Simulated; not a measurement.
# C2H6N2: trial inputs and their diagnosis

3 inputs were typed for C2H6N2. Each is run as it stands; the log then has to tell whether the result can be used.

Program: an electronic-structure code, Gaussian basis. Level of theory: the settings change from run to run. These are calculated values, not measurements.

## (1) The geometry

The structure was relaxed beforehand with PBE0-D4 in a triple-zeta def2 set.

SMILES `N=CCN`, 10 atoms, charge 0, spin multiplicity 1.

Atoms are counted from 1 here; the program's logs count them from 0.

Bond lengths: N1–C2 1.263 Å, N1–H5 1.018 Å, C2–C3 1.501 Å, C2–H6 1.100 Å, C3–N4 1.442 Å, C3–H7 1.098 Å, C3–H8 1.098 Å, N4–H9 1.014 Å, N4–H10 1.014 Å. Angles: C2–N1–H5 111.2°, N1–C2–C3 121.6°, N1–C2–H6 123.3°, C3–C2–H6 115.1°, C2–C3–N4 116.8°, C2–C3–H7 107.8°, C2–C3–H8 107.8°, N4–C3–H7 109.6°, N4–C3–H8 109.6°, H7–C3–H8 104.6°, C3–N4–H9 109.0°, C3–N4–H10 109.0°, H9–N4–H10 104.6°.

## (2) Attempt 1

in.yaml

```yaml
crystal:
  periodic: [false, false, false]
  atoms:
    - {symbol: N, position_ang: [-1.068063, 0.988970, -0.639945]}
    - {symbol: C, position_ang: [-0.927436, -0.052692, 0.031813]}
    - {symbol: C, position_ang: [0.361321, -0.581796, 0.404122]}
    - {symbol: N, position_ang: [1.580688, 0.097502, -0.107850]}
    - {symbol: H, position_ang: [-2.024845, 1.172948, -0.887000]}
    - {symbol: H, position_ang: [-1.775104, -0.632305, 0.426748]}
    - {symbol: H, position_ang: [0.381326, -0.642194, 1.498279]}
    - {symbol: H, position_ang: [0.511514, -1.652606, 0.123276]}
    - {symbol: H, position_ang: [1.533076, 1.092865, 0.182213]}
    - {symbol: H, position_ang: [1.568745, 0.158466, -1.078912]}
basis:
  gaussian: {orbitals: "6-31++G**", final_grid: {core_spheres: 1, valence_spheres: 1, degree: 3}}
hamiltonian: {xc: {name: wB97M-V}}
scf: {lower_state_search: light}
output: {forces: true}
```

Command:

```
dft run in.yaml --threads 2 --pin off --events-out ev --progress --plain --max-ram 4352MiB
```

The log of the run (excerpt; [...] marks lines left out):

```text
Functional definition: wB97M-V
  name "wB97M-V"
  cite "Mardirossian & Head-Gordon, J. Chem. Phys. 144, 214110 (2016) doi:10.1063/1.4952647"
  cite "Becke, J. Chem. Phys. 107, 8554 (1997) doi:10.1063/1.475007"
  cite "Vydrov & Van Voorhis, J. Chem. Phys. 133, 244103 (2010) doi:10.1063/1.3521275"
  # Of w^i u^j: cxij and so on, Table III.
[...]
  gx(w, u) = 1 - cx + cx01*u + cx10*w
  gss(w, u) = css00 + css04*u^4 + css10*w + css20*w^2 + css43*w^4*u^3
  gos(w, u) = cos00 + cos10*w + (cos20 + cos21*u)*w^2 + (cos60 + cos61*u)*w^6
[...]
      + integral(e_c_pw_mod_opposite_spin*gos(b97_w_opposite, b97_u_opposite)) + vv10(b, c)
1028 factors; integrals over basis functions are off by at most 1.6e-3 eV
276 factors; integrals over basis functions are off by at most 1.3e-5 eV
[...]
mean field -5129.72439053 eV, -188.5138942999 hartree, gradient 5.9e-5 eV, S^2 0.000000; 0 other end points of the search recorded, 0 dependent functions left out
[...]
reference -5129.72465034 eV, -188.5139038476 hartree; 16, 16 occupied and 96, 96 virtual orbitals, 1028 factors
Total energy: -5129.72465034 eV, -188.5139038476 hartree
Atom 0 at    -1.068063     0.988970    -0.639945 Å, force     1.541191   -15.918222     7.473887 eV/Å
Atom 1 at    -0.927436    -0.052692     0.031813 Å, force     2.992671     3.694152    -0.947259 eV/Å
Atom 2 at     0.361321    -0.581796     0.404122 Å, force    -6.015364     7.294146    -6.509014 eV/Å
Atom 3 at     1.580688     0.097502    -0.107850 Å, force    -8.531266     6.394986    -1.581042 eV/Å
Atom 4 at    -2.024845     1.172948    -0.887000 Å, force     7.191671    -0.634574     2.524913 eV/Å
Atom 5 at    -1.775104    -0.632305     0.426748 Å, force     5.075894     1.383399    -1.290961 eV/Å
Atom 6 at     0.381326    -0.642194     1.498279 Å, force    -0.927987     2.479778    -4.194570 eV/Å
Atom 7 at     0.511514    -1.652606     0.123276 Å, force    -2.384273     4.041998    -0.756363 eV/Å
Atom 8 at     1.533076     1.092865     0.182213 Å, force     0.767157    -6.252659    -0.175074 eV/Å
Atom 9 at     1.568745     0.158466    -1.078912 Å, force     0.290304    -2.483003     5.455484 eV/Å
Dipole moment:    -0.573919    -0.277160     0.163567 e Å
```

It took 11 s on 2 threads of Arm Neoverse V1, shared host.

What is wrong: It ended without an error, which proves nothing about the input. The integration grid is far too coarse. Its coordinates are also moved off the relaxed structure. Its energy carries the error of the grid. Fix: drop final_grid and take the default grid.

## (3) Attempt 2

in.yaml

```yaml
crystal:
  periodic: [false, false, false]
  atoms:
    - {symbol: N, position_ang: [-1.048995, 0.962270, -0.710130]}
    - {symbol: C, position_ang: [-0.936409, -0.063282, 0.018719]}
    - {symbol: C, position_ang: [0.407170, -0.595116, 0.425932]}
    - {symbol: N, position_ang: [1.562665, 0.122906, -0.051457]}
    - {symbol: H, position_ang: [-2.027332, 1.181787, -0.888127]}
    - {symbol: H, position_ang: [-1.798729, -0.630009, 0.400154]}
    - {symbol: H, position_ang: [0.431183, -0.642858, 1.522495]}
    - {symbol: H, position_ang: [0.465457, -1.642378, 0.101502]}
    - {symbol: H, position_ang: [1.498241, 1.089556, 0.248069]}
    - {symbol: H, position_ang: [1.529946, 0.166023, -1.064056]}
basis:
  gaussian: {orbitals: ANO-RCC-VTZP}
hamiltonian: {xc: {name: HF}}
correlation: {method: mp2, frozen_orbitals: {N: 9}}
```

Launched as before.

The log of the run:

```text
Functional definition: HF
  name "HF"
  cite "Fock, Z. Phys. 61, 126 (1930) doi:10.1007/BF01340294"
  parent pbe
  exchange = exact_x
  correlation = 0
Error: "frozen_orbitals" has no count for C
```

Run time: 0.1 s. Hardware: 2 threads of Arm Neoverse V1, shared host.

**Diagnosis.** The program refused the input. Frozen orbitals are typed for one element alone, and the program wants a count for each. Cure: leave frozen_orbitals out, or give every element a count that its core really has.

## (4) Attempt 3

in.yaml

```yaml
crystal:
  periodic: [false, false, false]
  atoms:
    - {symbol: N, position_ang: [-1.048995, 0.962270, -0.710130]}
    - {symbol: C, position_ang: [-0.936409, -0.063282, 0.018719]}
    - {symbol: C, position_ang: [0.407170, -0.595116, 0.425932]}
    - {symbol: N, position_ang: [1.562665, 0.122906, -0.051457]}
    - {symbol: H, position_ang: [-2.027332, 1.181787, -0.888127]}
    - {symbol: H, position_ang: [-1.798729, -0.630009, 0.400154]}
    - {symbol: H, position_ang: [0.431183, -0.642858, 1.522495]}
    - {symbol: H, position_ang: [0.465457, -1.642378, 0.101502]}
    - {symbol: H, position_ang: [1.498241, 1.089556, 0.248069]}
    - {symbol: H, position_ang: [1.529946, 0.166023, -1.064056]}
basis:
  gaussian: {orbitals: STO-3G}
total_charge: -1
magnetization: {spin_polarized: true, initial_magnetization: 2}
hamiltonian: {xc: {name: RPBE}, dispersion: d4}
output: {forces: true}
```

Launched as before.

The log of the run:

```text
Error: a molecule whose nuclei and cores have a total charge of 32 cannot have a net charge of -1 together with 2 unpaired electrons
```

Wall time 0.05 s (2 threads of Arm Neoverse V1, shared host).

**Diagnosis.** Refused before any calculation. The number of unpaired electrons doesn't fit the electron count. Fix: make charge and initial_magnetization agree: an even electron count takes an even number of unpaired electrons.

## (5) How the tries ended

| attempt | level | ended | cause | time |
| --- | --- | --- | --- | --- |
| 1 | wB97M-V/6-31++G** | converged | the integration grid is far too coarse | 11 s |
| 2 | MP2/ANO-RCC-VTZP | refused | frozen orbitals are typed for one element alone, and the program wants a count for each | 0.1 s |
| 3 | RPBE/STO-3G | refused | the number of unpaired electrons doesn't fit the electron count | 0.05 s |

**Reading.** 1 converged, 2 refused. A refusal costs next to no computing time. The dangerous case is the input that converges on a wrong geometry, charge, spin, basis or grid: often only a look at the input shows it.
